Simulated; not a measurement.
**AlLiH₂ (singlet): correlated methods under varied settings at distance Al1–Li2 = 2.639 Å**

What do other methods and options give for AlLiH₂ (singlet) at this geometry, and how long do they take?

Method: the settings change from run to run; program: unnamed code, Gaussian basis.

41 further runs of the same task are left out: 22 for a known fault of the program, 15 that didn't finish, 4 set aside as unsound or not needed.

### 1 The geometry

The geometry derives from a PBE0/def2-TZVP stationary point (not a proven minimum). One bond is set to the value named and the two fragments are kept rigid.

4 atoms, charge 0, spin multiplicity 1.

Atoms are counted from 1 here; the program's logs count them from 0.

Bond lengths: Al1–H3 1.618 Å, Al1–H4 1.618 Å. Angles: H3–Al1–H4 107.9°.

### 2 CCSD on RHF/6-31G

File in.yaml:

```yaml
crystal:
  periodic: [false, false, false]
  atoms:
    - {symbol: Al, position_ang: [0.000000, 0.000000, 0.456228]}
    - {symbol: Li, position_ang: [0.000000, 0.000000, -2.182594]}
    - {symbol: H, position_ang: [0.000000, 1.307862, 1.408637]}
    - {symbol: H, position_ang: [0.000000, -1.307862, 1.408637]}
basis:
  gaussian: {orbitals: 6-31G, point_charges: [{charge: -0.50, position_ang: [4.467, 0.756, -0.655]}]}
magnetization: {spin_polarized: false}
correlation: {method: ccsd, electrons: outside_noble_gas}
output: {forces: true}
```

On the command line:

```
$ dft run in.yaml --threads 1 --pin off --events-out ev --progress --plain --max-ram 2393MiB
```

Output:

```text
Functional definition: HF
  name "HF"
  cite "Fock, Z. Phys. 61, 126 (1930) doi:10.1007/BF01340294"
  parent pbe
  exchange = exact_x
  correlation = 0
328 factors; integrals over basis functions are off by at most 1.5e-4 eV
mean field evaluation 1: about -6814.9205 eV, gradient 6.6e0 eV
mean field evaluation 2: about -6814.9282 eV, gradient 6.6e0 eV
mean field evaluation 4: about -6815.3017 eV, gradient 3.2e-1 eV
mean field evaluation 8: about -6815.3032 eV, gradient 4.0e-4 eV
mean field -6815.30321120 eV, -250.4577734332 hartree, gradient 2.7e-6 eV, S^2 0.000000; 0 other end points of the search recorded, 0 dependent functions left out
6 core orbitals not correlated: weight in the atoms' cores, before any rotation towards them, 1.000 or more for the frozen orbitals, at most 0.000 for the correlated occupied ones
reference -6815.30321120 eV, -250.4577734332 hartree; 3, 3 occupied and 17, 17 virtual orbitals, 328 factors
second order -1.16025615 eV of doubles, -0.00000000 eV of singles
cycle   1  -1.47677476 eV  change   -3.2e-1 eV  update   6.1e-2
cycle   2  -1.65667288 eV  change   -1.8e-1 eV  update   2.9e-2
cycle   3  -1.66438995 eV  change   -7.7e-3 eV  update   9.6e-3
cycle   4  -1.66430743 eV  change    8.3e-5 eV  update   4.4e-3
cycle   5  -1.66451425 eV  change   -2.1e-4 eV  update   2.0e-3
cycle   6  -1.66418730 eV  change    3.3e-4 eV  update   6.2e-4
cycle   7  -1.66406453 eV  change    1.2e-4 eV  update   2.6e-4
cycle   8  -1.66414145 eV  change   -7.7e-5 eV  update   1.0e-4
cycle   9  -1.66415034 eV  change   -8.9e-6 eV  update   3.7e-5
cycle  10  -1.66413797 eV  change    1.2e-5 eV  update   1.0e-5
cycle  11  -1.66413625 eV  change    1.7e-6 eV  update   3.6e-6
the calculation of the forces begins
mean field evaluation 16: about -6815.2879 eV, gradient 1.6e-1 eV
Total energy: -6816.96734745 eV, -250.5189293123 hartree
Atom 0 at     0.000000     0.000000     0.456228 Å, force    -0.019491     0.015768    -0.375416 eV/Å
Atom 1 at     0.000000     0.000000    -2.182594 Å, force     0.092193     0.023073    -0.120608 eV/Å
Atom 2 at     0.000000     1.307862     1.408637 Å, force    -0.028227     0.396193     0.262042 eV/Å
Atom 3 at     0.000000    -1.307862     1.408637 Å, force     0.001613    -0.418497     0.282653 eV/Å
Dipole moment:     0.209657     0.036438    -1.258346 e Å
```

Wall time 0.36 s (1 thread of AMD EPYC 9B14, shared host).

From the report: correlation -1.6641 eV; T1 0.021; largest double amplitude 0.07.

### 3 CCSD on RHF/6-31G*

in.yaml: that of step 2 with these lines changed.

```diff
@@ -8,5 +8,6 @@
 basis:
-  gaussian: {orbitals: 6-31G, point_charges: [{charge: -0.50, position_ang: [4.467, 0.756, -0.655]}]}
+  gaussian: {orbitals: "6-31G*"}
 magnetization: {spin_polarized: false}
-correlation: {method: ccsd, electrons: outside_noble_gas}
+correlation: {method: ccsd, electrons: outside_noble_gas, diis_vectors: 4}
+scf: {omitted_lower_state_checks: [cluster_reference]}
 output: {forces: true}
```

The command is unchanged.

Output:

```text
Functional definition: HF
  name "HF"
  cite "Fock, Z. Phys. 61, 126 (1930) doi:10.1007/BF01340294"
  parent pbe
  exchange = exact_x
  correlation = 0
these checks for a lower state are left out or cut short: cluster_reference
370 factors; integrals over basis functions are off by at most 9.4e-4 eV
mean field evaluation 1: about -6815.2939 eV, gradient 7.5e0 eV
mean field evaluation 2: about -6815.3063 eV, gradient 7.6e0 eV
mean field evaluation 4: about -6815.7417 eV, gradient 3.6e-1 eV
mean field evaluation 8: about -6815.7431 eV, gradient 5.8e-4 eV
mean field -6815.74314498 eV, -250.4739407013 hartree, gradient 5.1e-6 eV, S^2 0.000000; 0 other end points of the search recorded, 0 dependent functions left out
6 core orbitals not correlated: weight in the atoms' cores, before any rotation towards them, 1.000 or more for the frozen orbitals, at most 0.000 for the correlated occupied ones
reference -6815.74314498 eV, -250.4739407013 hartree; 3, 3 occupied and 29, 29 virtual orbitals, 370 factors
second order -1.64022865 eV of doubles, -0.00000000 eV of singles
cycle   1  -2.03620426 eV  change   -4.0e-1 eV  update   6.5e-2
cycle   2  -2.24180689 eV  change   -2.1e-1 eV  update   2.8e-2
cycle   3  -2.24762361 eV  change   -5.8e-3 eV  update   7.6e-3
cycle   4  -2.24819823 eV  change   -5.7e-4 eV  update   3.2e-3
cycle   5  -2.24881968 eV  change   -6.2e-4 eV  update   1.3e-3
cycle   6  -2.24847247 eV  change    3.5e-4 eV  update   4.5e-4
cycle   7  -2.24850871 eV  change   -3.6e-5 eV  update   1.6e-4
cycle   8  -2.24853279 eV  change   -2.4e-5 eV  update   6.1e-5
cycle   9  -2.24856350 eV  change   -3.1e-5 eV  update   3.0e-5
cycle  10  -2.24858147 eV  change   -1.8e-5 eV  update   1.4e-5
cycle  11  -2.24858815 eV  change   -6.7e-6 eV  update   7.0e-6
cycle  12  -2.24858917 eV  change   -1.0e-6 eV  update   3.4e-6
the calculation of the forces begins
Total energy: -6817.99173415 eV, -250.5565748291 hartree
Atom 0 at     0.000000     0.000000     0.456228 Å, force     0.000000    -0.000000    -0.105189 eV/Å
Atom 1 at     0.000000     0.000000    -2.182594 Å, force    -0.000000    -0.000000     0.007349 eV/Å
Atom 2 at     0.000000     1.307862     1.408637 Å, force     0.000000     0.111689     0.048920 eV/Å
Atom 3 at     0.000000    -1.307862     1.408637 Å, force     0.000000    -0.111689     0.048920 eV/Å
Dipole moment:    -0.000000    -0.000000    -1.316038 e Å
Checks for a lower state left out: cluster_reference
```

It took 0.57 s on 1 thread of AMD EPYC 9B14, shared host.

From the report: correlation -2.2486 eV; T1 0.015; largest double amplitude 0.08.

### 4 BCCD on RHF/pcseg-2

in.yaml: that of step 3 with these lines changed.

```diff
@@ -8,6 +8,5 @@
 basis:
-  gaussian: {orbitals: "6-31G*"}
+  gaussian: {orbitals: pcseg-2}
 magnetization: {spin_polarized: false}
-correlation: {method: ccsd, electrons: outside_noble_gas, diis_vectors: 4}
-scf: {omitted_lower_state_checks: [cluster_reference]}
-output: {forces: true}
+correlation: {method: bccd, electrons: outside_noble_gas}
+scf: {lower_state_search: off}
```

The command is unchanged.

Output:

```text
Functional definition: HF
  name "HF"
  cite "Fock, Z. Phys. 61, 126 (1930) doi:10.1007/BF01340294"
  parent pbe
  exchange = exact_x
  correlation = 0
these checks for a lower state are left out or cut short: stability, starts, cluster_reference, orbital_swaps, neighbouring_geometries, increment
534 factors; integrals over basis functions are off by at most 1.4e-3 eV
mean field evaluation 1: about -6815.7305 eV, gradient 8.9e0 eV
mean field evaluation 2: about -6815.7339 eV, gradient 8.9e0 eV
mean field evaluation 4: about -6816.2616 eV, gradient 5.1e-1 eV
mean field evaluation 8: about -6816.2635 eV, gradient 4.8e-4 eV
mean field -6816.26346670 eV, -250.4930621718 hartree, gradient 4.3e-6 eV, S^2 0.000000; 0 other end points of the search recorded, 0 dependent functions left out
6 core orbitals not correlated: weight in the atoms' cores, before any rotation towards them, 1.000 or more for the frozen orbitals, at most 0.000 for the correlated occupied ones
reference -6816.26346670 eV, -250.4930621718 hartree; 3, 3 occupied and 68, 68 virtual orbitals, 534 factors
second order -2.40114869 eV of doubles, -0.00000000 eV of singles
cycle   1  -2.83893184 eV  change   -4.4e-1 eV  update   6.2e-2
cycle   2  -3.03322779 eV  change   -1.9e-1 eV  update   2.4e-2
cycle   3  -3.04134523 eV  change   -8.1e-3 eV  update   6.8e-3
cycle   4  -3.04081504 eV  change    5.3e-4 eV  update   2.9e-3
cycle   5  -3.04036238 eV  change    4.5e-4 eV  update   1.1e-3
cycle   6  -3.04029271 eV  change    7.0e-5 eV  update   3.7e-4
cycle   7  -3.04035039 eV  change   -5.8e-5 eV  update   1.1e-4
cycle   8  -3.04038505 eV  change   -3.5e-5 eV  update   4.2e-5
cycle   9  -3.04038946 eV  change   -4.4e-6 eV  update   1.5e-5
cycle  10  -3.04038439 eV  change    5.1e-6 eV  update   5.6e-6
Total energy: -6819.30385109 eV, -250.6047942375 hartree
Checks for a lower state left out: stability, starts, cluster_reference, orbital_swaps, neighbouring_geometries, increment
```

Run time: 1.3 s. Hardware: 1 thread of AMD EPYC 9B14, shared host.

From the report: correlation -3.0404 eV; largest double amplitude 0.07.

### 5 CISD/6-31G

in.yaml: that of step 4 with these lines changed.

```diff
@@ -8,5 +8,4 @@
 basis:
-  gaussian: {orbitals: pcseg-2}
-magnetization: {spin_polarized: false}
-correlation: {method: bccd, electrons: outside_noble_gas}
+  gaussian: {orbitals: 6-31G}
+correlation: {active_space: {ras: {orbitals: [3, 0, 17], electrons: 6, max_holes: 2, max_particles: 2}, fixed_orbitals: true}}
 scf: {lower_state_search: off}
```

The command is unchanged.

Output:

```text
Functional definition: HF
  name "HF"
  cite "Fock, Z. Phys. 61, 126 (1930) doi:10.1007/BF01340294"
  parent pbe
  exchange = exact_x
  correlation = 0
these checks for a lower state are left out or cut short: stability, starts, cluster_reference, orbital_swaps, neighbouring_geometries, increment
328 factors; integrals over basis functions are off by at most 1.5e-4 eV
mean field evaluation 1: about -6814.8499 eV, gradient 6.6e0 eV
mean field evaluation 2: about -6814.8578 eV, gradient 6.6e0 eV
mean field evaluation 4: about -6815.2285 eV, gradient 3.2e-1 eV
mean field evaluation 8: about -6815.2298 eV, gradient 4.5e-4 eV
mean field -6815.22978149 eV, -250.4550749412 hartree, gradient 2.8e-6 eV, S^2 0.000000; 0 other end points of the search recorded, 0 dependent functions left out
reference -6815.22978149 eV, -250.4550749412 hartree; 9, 9 occupied and 17, 17 virtual orbitals, 328 factors
state -6816.83301434 eV, -250.5139926614 hartree
Total energy: -6816.83301434 eV, -250.5139926614 hartree
Checks for a lower state left out: stability, starts, cluster_reference, orbital_swaps, neighbouring_geometries, increment
```

Run time: 0.39 s. Hardware: 1 thread of AMD EPYC 9B14, shared host.

From the report: 1,136 determinants.

### 6 CCSDT on RHF/6-31G

in.yaml: that of step 5 with these lines changed.

```diff
@@ -9,3 +9,5 @@
   gaussian: {orbitals: 6-31G}
-correlation: {active_space: {ras: {orbitals: [3, 0, 17], electrons: 6, max_holes: 2, max_particles: 2}, fixed_orbitals: true}}
-scf: {lower_state_search: off}
+magnetization: {spin_polarized: false}
+correlation: {method: ccsdt, electrons: outside_noble_gas}
+accuracy: high
+output: {forces: true}
```

Launched as before.

Output:

```text
Functional definition: HF
  name "HF"
  cite "Fock, Z. Phys. 61, 126 (1930) doi:10.1007/BF01340294"
  parent pbe
  exchange = exact_x
  correlation = 0
589 factors; integrals over basis functions are off by at most 2.6e-9 eV
mean field evaluation 1: about -6814.8497 eV, gradient 6.6e0 eV
mean field evaluation 2: about -6814.8578 eV, gradient 6.6e0 eV
mean field evaluation 4: about -6815.2286 eV, gradient 3.2e-1 eV
mean field evaluation 8: about -6815.2298 eV, gradient 4.6e-4 eV
mean field evaluation 16: about -6815.2273 eV, gradient 3.9e-1 eV
mean field -6815.22984670 eV, -250.4550773376 hartree, gradient 3.8e-8 eV, S^2 0.000000; 0 other end points of the search recorded, 0 dependent functions left out
6 core orbitals not correlated: weight in the atoms' cores, before any rotation towards them, 1.000 or more for the frozen orbitals, at most 0.000 for the correlated occupied ones
reference -6815.22984670 eV, -250.4550773376 hartree; 3, 3 occupied and 17, 17 virtual orbitals, 589 factors
second order -1.16069147 eV of doubles, -0.00000000 eV of singles
cycle   1  -1.47770415 eV  change   -3.2e-1 eV  update   6.3e-2
cycle   2  -1.68482666 eV  change   -2.1e-1 eV  update   3.1e-2
cycle   3  -1.70002008 eV  change   -1.5e-2 eV  update   1.1e-2
cycle   4  -1.70195976 eV  change   -1.9e-3 eV  update   5.3e-3
cycle   5  -1.70146918 eV  change    4.9e-4 eV  update   2.2e-3
cycle   6  -1.70085673 eV  change    6.1e-4 eV  update   9.7e-4
cycle   7  -1.70073096 eV  change    1.3e-4 eV  update   3.1e-4
cycle   8  -1.70081345 eV  change   -8.2e-5 eV  update   1.3e-4
cycle   9  -1.70084945 eV  change   -3.6e-5 eV  update   5.8e-5
cycle  10  -1.70081764 eV  change    3.2e-5 eV  update   2.3e-5
cycle  11  -1.70081510 eV  change    2.5e-6 eV  update   9.3e-6
cycle  12  -1.70081425 eV  change    8.5e-7 eV  update   3.5e-6
cycle  13  -1.70081631 eV  change   -2.1e-6 eV  update   1.4e-6
cycle  14  -1.70081759 eV  change   -1.3e-6 eV  update   5.8e-7
cycle  15  -1.70081780 eV  change   -2.1e-7 eV  update   2.0e-7
cycle  16  -1.70081775 eV  change    4.9e-8 eV  update   9.2e-8
cycle  17  -1.70081766 eV  change    8.7e-8 eV  update   4.9e-8
cycle  18  -1.70081764 eV  change    1.8e-8 eV  update   2.3e-8
cycle  19  -1.70081760 eV  change    4.1e-8 eV  update   2.5e-8
cycle  20  -1.70081758 eV  change    2.2e-8 eV  update   9.6e-9
cycle  21  -1.70081758 eV  change    2.1e-9 eV  update   3.7e-9
cycle  22  -1.70081758 eV  change  -4.4e-10 eV  update   1.6e-9
cycle  23  -1.70081758 eV  change  -8.3e-10 eV  update  7.0e-10
cycle  24  -1.70081758 eV  change  -2.9e-10 eV  update  3.4e-10
the calculation of the forces begins
Total energy: -6816.93066428 eV, -250.5175812309 hartree
Atom 0 at     0.000000     0.000000     0.456228 Å, force    -0.000000    -0.000000    -0.324430 eV/Å
Atom 1 at     0.000000     0.000000    -2.182594 Å, force     0.000000    -0.000000    -0.179686 eV/Å
Atom 2 at     0.000000     1.307862     1.408637 Å, force     0.000000     0.405563     0.252058 eV/Å
Atom 3 at     0.000000    -1.307862     1.408637 Å, force    -0.000000    -0.405563     0.252058 eV/Å
Dipole moment:    -0.000000    -0.000000    -1.259591 e Å
```

Run time: 1.7 s. Hardware: 1 thread of AMD EPYC 9B14, shared host.

From the report: correlation -1.7008 eV; T1 0.021; largest double amplitude 0.08.

### 7 CCSDT(Q) on UHF/6-31G

in.yaml: that of step 6 with these lines changed.

```diff
@@ -9,5 +9,5 @@
   gaussian: {orbitals: 6-31G}
-magnetization: {spin_polarized: false}
-correlation: {method: ccsdt, electrons: outside_noble_gas}
+magnetization: {spin_polarized: true, initial_magnetization: 0}
+hamiltonian: {pseudopotentials: {relativity: scalar}}
+correlation: {method: ccsdt_q, electrons: outside_noble_gas}
 accuracy: high
-output: {forces: true}
```

Launched as before.

Output:

```text
Functional definition: HF
  name "HF"
  cite "Fock, Z. Phys. 61, 126 (1930) doi:10.1007/BF01340294"
  parent pbe
  exchange = exact_x
  correlation = 0
589 factors; integrals over basis functions are off by at most 2.6e-9 eV
mean field evaluation 1: about -6825.6171 eV, gradient 4.6e0 eV
mean field evaluation 2: about -6825.6527 eV, gradient 4.7e0 eV
mean field evaluation 4: about -6826.0296 eV, gradient 2.3e-1 eV
mean field evaluation 8: about -6826.0318 eV, gradient 1.6e-6 eV
mean field evaluation 16: about -6825.9741 eV, gradient 2.2e-1 eV
mean field evaluation 32: about -6825.8026 eV, gradient 1.3e0 eV
mean field evaluation 64: about -6823.8636 eV, gradient 1.0e0 eV
mean field evaluation 96: about -6821.8748 eV, gradient 2.4e0 eV
mean field evaluation 128: about -6824.0305 eV, gradient 6.6e-2 eV
mean field evaluation 160: about -6823.0106 eV, gradient 4.9e-2 eV
mean field -6826.03181221 eV, -250.8520422482 hartree, gradient 2.4e-8 eV, S^2 0.000000; 7 other end points of the search recorded, 0 dependent functions left out
determinant -6826.03181221 eV, -250.8520422482 hartree, with singles and doubles -6827.69809543 eV, -250.9132770270 hartree
determinant -6824.03128383 eV, -250.7785241863 hartree, with singles and doubles -6825.86085263 eV, -250.8457595995 hartree
determinant -6823.78646837 eV, -250.7695273841 hartree, with singles and doubles -6825.39636612 eV, -250.8286900350 hartree
determinant -6823.01088863 eV, -250.7410253541 hartree, with singles and doubles -6824.49850147 eV, -250.7956941179 hartree
6 core orbitals not correlated: weight in the atoms' cores, before any rotation towards them, 1.000 or more for the frozen orbitals, at most 0.000 for the correlated occupied ones
reference -6826.03181221 eV, -250.8520422482 hartree; 3, 3 occupied and 17, 17 virtual orbitals, 589 factors
second order -1.16153819 eV of doubles, -0.00000000 eV of singles
cycle   1  -1.47876301 eV  change   -3.2e-1 eV  update   6.3e-2
cycle   2  -1.68498206 eV  change   -2.1e-1 eV  update   3.1e-2
cycle   3  -1.70094566 eV  change   -1.6e-2 eV  update   1.1e-2
cycle   4  -1.70337519 eV  change   -2.4e-3 eV  update   5.4e-3
cycle   5  -1.70283422 eV  change    5.4e-4 eV  update   2.2e-3
cycle   6  -1.70217146 eV  change    6.6e-4 eV  update   9.8e-4
cycle   7  -1.70206854 eV  change    1.0e-4 eV  update   3.1e-4
cycle   8  -1.70216117 eV  change   -9.3e-5 eV  update   1.3e-4
cycle   9  -1.70219360 eV  change   -3.2e-5 eV  update   5.8e-5
cycle  10  -1.70215890 eV  change    3.5e-5 eV  update   2.3e-5
cycle  11  -1.70215635 eV  change    2.6e-6 eV  update   9.3e-6
cycle  12  -1.70215544 eV  change    9.1e-7 eV  update   3.5e-6
cycle  13  -1.70215768 eV  change   -2.2e-6 eV  update   1.4e-6
cycle  14  -1.70215899 eV  change   -1.3e-6 eV  update   5.9e-7
cycle  15  -1.70215921 eV  change   -2.2e-7 eV  update   2.0e-7
cycle  16  -1.70215915 eV  change    6.1e-8 eV  update   9.4e-8
cycle  17  -1.70215908 eV  change    6.6e-8 eV  update   5.1e-8
cycle  18  -1.70215907 eV  change    1.2e-8 eV  update   2.4e-8
cycle  19  -1.70215906 eV  change    1.2e-8 eV  update   2.1e-8
cycle  20  -1.70215905 eV  change    1.0e-8 eV  update   8.2e-9
cycle  21  -1.70215905 eV  change   2.6e-10 eV  update   3.4e-9
cycle  22  -1.70215905 eV  change  -9.3e-10 eV  update   1.4e-9
cycle  23  -1.70215905 eV  change  -7.0e-10 eV  update  6.2e-10
perturbative correction -0.00142811 eV, -0.0000524820 hartree
Total energy: -6827.73539937 eV, -250.9146479215 hartree
Relativity: scalar
```

It took 2.8 s on 1 thread of AMD EPYC 9B14, shared host.

From the report: ⟨S²⟩ of the determinant 0.000 (pure singlet: 0.00); correlation -1.7036 eV; T1 0.021; largest double amplitude 0.08.

### 8 All runs side by side

Where basis and cores are those of an earlier FCI/6-31G run (-6816.9327 eV), and the state is the same kind, the miss against it is given.

```tsv
level	correlated	functions	energy (eV)	from FCI (meV)	time
CCSD on RHF/6-31G (beside a point charge)	outside noble gas	26	-6816.9673		0.36 s
CCSD on RHF/6-31G*	outside noble gas	38	-6817.9917		0.57 s
BCCD on RHF/pcseg-2	outside noble gas	77	-6819.3039		1.3 s
CISD/6-31G	outside noble gas	26	-6816.8330	99.7	0.39 s
CCSDT on RHF/6-31G	outside noble gas	26	-6816.9307	2.0	1.7 s
CCSDT(Q) on UHF/6-31G (relativity set)	outside noble gas	26	-6827.7354		2.8 s
```

### 9 Summary of results

| quantity | value |
| --- | --- |
| runs | 6 |
| quickest | CCSD on RHF/6-31G (beside a point charge), 0.36 s |
| slowest | CCSDT(Q) on UHF/6-31G (relativity set), 2.8 s |

What this shows: Total energies in different bases, with other cores or another treatment of relativity can't be set against each other. CCSDT(Q) on UHF/6-31G (relativity set) took 8 times as long as CCSD on RHF/6-31G (beside a point charge); the jobs differ in more than the method. Among the correlated runs with a miss given, it spans +2 to +100 meV.
